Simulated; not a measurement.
InAs:
```xyz
2
Lattice="0.0000 3.0932 3.0932 3.0932 0.0000 3.0932 3.0932 3.0932 0.0000" Properties=species:S:1:pos:R:3 pbc="T T T"
In     1.5466     1.5466     1.5466
As     0.0000     0.0000     0.0000
```

Relaxed with PBE. Special points in fractions of this cell's reciprocal vectors: Γ (0.000, 0.000, 0.000); X (0.500, 0.000, 0.500); U (0.625, 0.250, 0.625); K (0.375, 0.375, 0.750); L (0.500, 0.500, 0.500); W (0.500, 0.250, 0.750).

Problem. List the band energies nearest the Fermi level at these points for plane-wave PAW PBE.

Solution. In eV from the Fermi level; about four levels below and three above (degenerate sets whole), none deeper than 8.9 eV; points with the same levels are listed once.

| k | below | above |
|---|---|---|
| Γ | -0.56 -0.02 -0.02 -0.02 | 3.87 3.87 3.87 |
| X | -5.56 -2.12 -2.12 | 1.65 2.03 8.74 |
| U | -5.44 -2.97 -1.77 | 2.11 4.10 7.01 |
| L | -5.44 -0.91 -0.91 | 0.80 4.63 4.63 |
| W | -5.44 -2.69 -2.59 | 3.90 4.26 4.80 |

Space group F-43m (zinc blende). Symmetry was held in the PBE relaxation. The measured gap is 0.44 eV (E0, Γ; static lattice; as given in arXiv:2302.06325), which this level misses. The Fermi level of a semimetal is unsure by some 0.05 eV on such meshes. Spin–orbit coupling is left out wherever it is not named.

Potentials: the later of the program's two PAW sets.
